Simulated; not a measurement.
# BF− (doublet): one geometry, many settings

What do other methods and options give for BF− (doublet) at this geometry, and how long do they take?

Computed with an electronic-structure code, Gaussian basis. Level: the settings change from run to run.

12 further runs of the same task are left out: 3 for a known fault of the program, 1 that didn't finish, 8 set aside as unsound or not needed.

## (1) What is computed

The geometry is a PBE0/def2-TZVPD stationary point (not a proven minimum) of the parent state, kept for this charge and spin.

2 atoms, charge -1, spin multiplicity 2.

Atoms are counted from 1 here; the program's logs count them from 0.

Bond lengths: B1–F2 1.403 Å.

## (2) CASSCF(11,6)/def2-SVP

Contents of in.yaml:

```yaml
crystal:
  periodic: [false, false, false]
  atoms:
    - {symbol: B, position_ang: [0.000000, 0.000000, 0.000000]}
    - {symbol: F, position_ang: [0.000000, 0.000000, 1.402700]}
basis:
  gaussian: {orbitals: def2-SVP}
total_charge: -1
magnetization: {spin_polarized: false, initial_magnetization: 1}
correlation: {active_space: {window: {electrons: 11, orbitals: 6}}}
```

The run is started by

```sh
dft run in.yaml --threads 1 --pin off --events-out ev --progress --plain --max-ram 2393MiB
```

Standard output:

```text
Functional definition: HF
  name "HF"
  cite "Fock, Z. Phys. 61, 126 (1930) doi:10.1007/BF01340294"
  parent pbe
  exchange = exact_x
  correlation = 0
272 factors; integrals over basis functions are off by at most 1.1e-3 eV
mean field evaluation 1: about -3369.7411 eV, gradient 3.5e1 eV
mean field evaluation 2: about -3369.7437 eV, gradient 3.5e1 eV
mean field evaluation 4: about -3372.2157 eV, gradient 1.8e0 eV
mean field evaluation 8: about -3372.2428 eV, gradient 1.5e-1 eV
mean field evaluation 16: about -3372.2419 eV, gradient 4.7e-1 eV
mean field -3372.24310506 eV, -123.9276483225 hartree, gradient 1.8e-6 eV, S^2 0.750000; 2 other end points of the search recorded, 0 dependent functions left out
reference -3372.24310506 eV, -123.9276483225 hartree; 8, 7 occupied and 20, 21 virtual orbitals, 272 factors
state -3372.24310506 eV, -123.9276483225 hartree
Total energy: -3372.24310506 eV, -123.9276483225 hartree
```

Wall time 0.24 s (1 thread of Arm Neoverse V2, shared host).

From the report: 6 determinants; active occupations 2.00, 2.00, 2.00, 2.00, 2.00, 1.00. With so small a space the active step adds no correlation: the energy is the mean field's.

## (3) CASSCF(3,8)/6-31G*

Contents of in.yaml:

```yaml
crystal:
  periodic: [false, false, false]
  atoms:
    - {symbol: B, position_ang: [0.000000, 0.000000, 0.000000]}
    - {symbol: F, position_ang: [0.000000, 0.000000, 1.402700]}
basis:
  gaussian: {orbitals: "6-31G*"}
total_charge: -1
magnetization: {spin_polarized: false, initial_magnetization: 1}
correlation: {active_space: {window: {electrons: 3, orbitals: 8}, states: [{multiplicity: 2, weights: [1, 0.5, 1]}, {multiplicity: 4, weights: [1]}], root: 2}}
output: {forces: true}
```

Launched as before.

Standard output:

```text
Functional definition: HF
  name "HF"
  cite "Fock, Z. Phys. 61, 126 (1930) doi:10.1007/BF01340294"
  parent pbe
  exchange = exact_x
  correlation = 0
468 factors; integrals over basis functions are off by at most 8.6e-8 eV
mean field evaluation 1: about -3371.8819 eV, gradient 3.5e1 eV
mean field evaluation 2: about -3371.8885 eV, gradient 3.5e1 eV
mean field evaluation 4: about -3374.2059 eV, gradient 1.7e0 eV
mean field evaluation 8: about -3374.2227 eV, gradient 6.1e-5 eV
mean field evaluation 16: about -3374.2227 eV, gradient 3.3e-3 eV
mean field -3374.22268852 eV, -124.0003966729 hartree, gradient 4.5e-6 eV, S^2 0.750000; 2 other end points of the search recorded, 0 dependent functions left out
reference -3374.22268852 eV, -124.0003966729 hartree; 8, 7 occupied and 22, 23 virtual orbitals, 468 factors
state -3375.23291413 eV, -124.0375217793 hartree
state -3375.11631440 eV, -124.0332368181 hartree
state -3370.73223049 eV, -123.8721247061 hartree
state -3373.03162822 eV, -123.9566260142 hartree
the calculation of the forces begins
Total energy: -3370.73223049 eV, -123.8721247061 hartree
Atom 0 at     0.000000     0.000000     0.000000 Å, force    -0.000000    -0.000000    -0.663125 eV/Å
Atom 1 at     0.000000     0.000000     1.402700 Å, force     0.000000     0.000000     0.663125 eV/Å
Dipole moment:     0.000000    -0.000000     0.666450 e Å
```

It took 1.4 s on 1 thread of Arm Neoverse V2, shared host.

From the report: 224 determinants; active occupations (of the averaged states) 1.58, 0.67, 0.51, 0.22, 0.01, 0.00, 0.00, 0.00.

## (4) CCSD/6-31G*

Contents of in.yaml:

```yaml
crystal:
  periodic: [false, false, false]
  atoms:
    - {symbol: B, position_ang: [0.000000, 0.000000, 0.000000]}
    - {symbol: F, position_ang: [0.000000, 0.000000, 1.402700]}
basis:
  gaussian: {orbitals: "6-31G*"}
total_charge: -1
magnetization: {spin_polarized: false, initial_magnetization: 1}
hamiltonian: {xc: {name: PBE0}}
correlation: {method: ccsd, electrons: all}
scf: {lower_state_search: off}
output: {forces: true}
```

Same command.

Standard output:

```text
Functional definition: PBE0
  name "PBE0"
  cite "Adamo & Barone, J. Chem. Phys. 110, 6158 (1999) doi:10.1063/1.478522"
  cite "Perdew, Burke & Ernzerhof, Phys. Rev. Lett. 77, 3865 (1996) doi:10.1103/PhysRevLett.77.3865"
  parent pbe
  parameter a = 0.25
  parameter kappa = 0.804
  parameter beta = 0.06672455060314922
  exchange = (1 - a)*pbe_x(kappa = kappa, mu = beta*pi^2/3) + a*exact_x
  correlation = pbe_c(beta = beta)
these checks for a lower state are left out or cut short: starts, cluster_reference, orbital_swaps, neighbouring_geometries, increment
266 factors; integrals over basis functions are off by at most 1.1e-3 eV
mean field evaluation 1: about -3370.5443 eV, gradient 9.0e1 eV
mean field evaluation 2: about -3370.5444 eV, gradient 9.0e1 eV
mean field evaluation 4: about -3385.8704 eV, gradient 1.3e1 eV
mean field evaluation 8: about -3386.2000 eV, gradient 8.5e-2 eV
mean field evaluation 16: about -3386.2000 eV, gradient 5.2e-7 eV
mean field -3386.20002479 eV, -124.4405556622 hartree, gradient 5.2e-7 eV, S^2 0.750000; 0 other end points of the search recorded, 0 dependent functions left out
reference -3373.99187503 eV, -123.9919144334 hartree; 8, 7 occupied and 22, 23 virtual orbitals, 266 factors
second order -6.80591355 eV of doubles, -0.23828210 eV of singles
cycle   1  -6.86282563 eV  change    1.8e-1 eV  update   8.5e-2
cycle   2  -7.08676543 eV  change   -2.2e-1 eV  update   3.3e-2
cycle   3  -7.16116125 eV  change   -7.4e-2 eV  update   1.3e-2
cycle   4  -7.16098951 eV  change    1.7e-4 eV  update   3.3e-3
cycle   5  -7.16130225 eV  change   -3.1e-4 eV  update   1.0e-3
cycle   6  -7.16141218 eV  change   -1.1e-4 eV  update   2.7e-4
cycle   7  -7.16135990 eV  change    5.2e-5 eV  update   9.8e-5
cycle   8  -7.16139739 eV  change   -3.7e-5 eV  update   3.9e-5
cycle   9  -7.16141299 eV  change   -1.6e-5 eV  update   1.2e-5
cycle  10  -7.16141025 eV  change    2.7e-6 eV  update   4.1e-6
cycle  11  -7.16141121 eV  change   -9.6e-7 eV  update   1.4e-6
the calculation of the forces begins
Total energy: -3381.15328624 eV, -124.2550914413 hartree
Atom 0 at     0.000000     0.000000     0.000000 Å, force     0.000000    -0.000000    -0.497864 eV/Å
Atom 1 at     0.000000     0.000000     1.402700 Å, force     0.000000    -0.000000     0.497864 eV/Å
Dipole moment:    -0.000000     0.000000     0.845877 e Å
Checks for a lower state left out: starts, cluster_reference, orbital_swaps, neighbouring_geometries, increment
```

It took 1.7 s on 1 thread of Arm Neoverse V2, shared host.

From the report: correlation -7.1614 eV; T1 0.011; largest double amplitude 0.13. The orbitals are Kohn-Sham ones, so correlation energy and T1 don't compare with those on Hartree-Fock orbitals.

## (5) CASSCF(3,6)/cc-pVDZ

Contents of in.yaml:

```yaml
crystal:
  periodic: [false, false, false]
  atoms:
    - {symbol: B, position_ang: [0.000000, 0.000000, 0.000000]}
    - {symbol: F, position_ang: [0.000000, 0.000000, 1.402700]}
basis:
  gaussian: {orbitals: cc-pVDZ}
total_charge: -1
magnetization: {spin_polarized: false, initial_magnetization: 1}
correlation: {active_space: {window: {electrons: 3, orbitals: 6}, states: [{multiplicity: 2, weights: [1, 1]}, {multiplicity: 4, weights: [1]}]}}
output: {forces: true}
```

The command is unchanged.

Standard output:

```text
Functional definition: HF
  name "HF"
  cite "Fock, Z. Phys. 61, 126 (1930) doi:10.1007/BF01340294"
  parent pbe
  exchange = exact_x
  correlation = 0
463 factors; integrals over basis functions are off by at most 1.5e-7 eV
mean field evaluation 1: about -3372.5683 eV, gradient 3.6e1 eV
mean field evaluation 2: about -3372.5704 eV, gradient 3.6e1 eV
mean field evaluation 4: about -3375.0152 eV, gradient 1.8e0 eV
mean field evaluation 8: about -3375.0391 eV, gradient 1.3e-1 eV
mean field evaluation 16: about -3375.0383 eV, gradient 4.4e-1 eV
mean field -3375.03923686 eV, -124.0304042708 hartree, gradient 2.1e-6 eV, S^2 0.750000; 2 other end points of the search recorded, 0 dependent functions left out
reference -3375.03923686 eV, -124.0304042708 hartree; 8, 7 occupied and 20, 21 virtual orbitals, 463 factors
state -3375.88257196 eV, -124.0613962640 hartree
state -3375.88257196 eV, -124.0613962640 hartree
state -3373.81826301 eV, -123.9855343094 hartree
the calculation of the forces begins
Total energy: -3375.19446897 eV, -124.0361089458 hartree
Atom 0 at     0.000000     0.000000     0.000000 Å, force    -0.000000     0.000000    -0.602025 eV/Å
Atom 1 at     0.000000     0.000000     1.402700 Å, force     0.000000     0.000000     0.602025 eV/Å
Dipole moment:     0.000000    -0.000000     0.743782 e Å
```

Run time: 0.6 s. Hardware: 1 thread of Arm Neoverse V2, shared host.

From the report: 90 determinants; active occupations (of the averaged states) 1.61, 0.68, 0.68, 0.01, 0.01, 0.01.

## (6) CASCI(5,5)/6-31G*

Contents of in.yaml:

```yaml
crystal:
  periodic: [false, false, false]
  atoms:
    - {symbol: B, position_ang: [0.000000, 0.000000, 0.000000]}
    - {symbol: F, position_ang: [0.000000, 0.000000, 1.402700]}
basis:
  gaussian: {orbitals: "6-31G*", fitting: {mean_field: def2-universal-jkfit}}
total_charge: -1
magnetization: {spin_polarized: false, initial_magnetization: 1}
correlation: {active_space: {window: {electrons: 5, orbitals: 5}, fixed_orbitals: true, states: [{multiplicity: 2, weights: [1, 0.5, 1, 1]}], root: 1}}
```

Launched as before.

Standard output:

```text
Functional definition: HF
  name "HF"
  cite "Fock, Z. Phys. 61, 126 (1930) doi:10.1007/BF01340294"
  parent pbe
  exchange = exact_x
  correlation = 0
152 factors; integrals over basis functions are off by at most 7.6e-2 eV
mean field evaluation 1: about -3371.8833 eV, gradient 3.5e1 eV
mean field evaluation 2: about -3373.3962 eV, gradient 2.4e1 eV
mean field evaluation 4: about -3374.2201 eV, gradient 4.2e-1 eV
mean field evaluation 8: about -3373.8688 eV, gradient 5.5e0 eV
mean field -3374.22154275 eV, -124.0003545664 hartree, gradient 1.2e-6 eV, S^2 0.750000; 2 other end points of the search recorded, 0 dependent functions left out
reference -3374.22154275 eV, -124.0003545664 hartree; 8, 7 occupied and 22, 23 virtual orbitals, 152 factors
state -3374.62303825 eV, -124.0151092539 hartree
state -3374.30344134 eV, -124.0033642842 hartree
state -3369.94471369 eV, -123.8431839977 hartree
state -3369.32429618 eV, -123.8203840746 hartree
Total energy: -3374.30344134 eV, -124.0033642842 hartree
```

Run time: 0.09 s. Hardware: 1 thread of Arm Neoverse V2, shared host.

From the report: 28 determinants; active occupations (of the averaged states) 2.00, 1.58, 0.78, 0.45, 0.20.

[end of part 1 of 2]
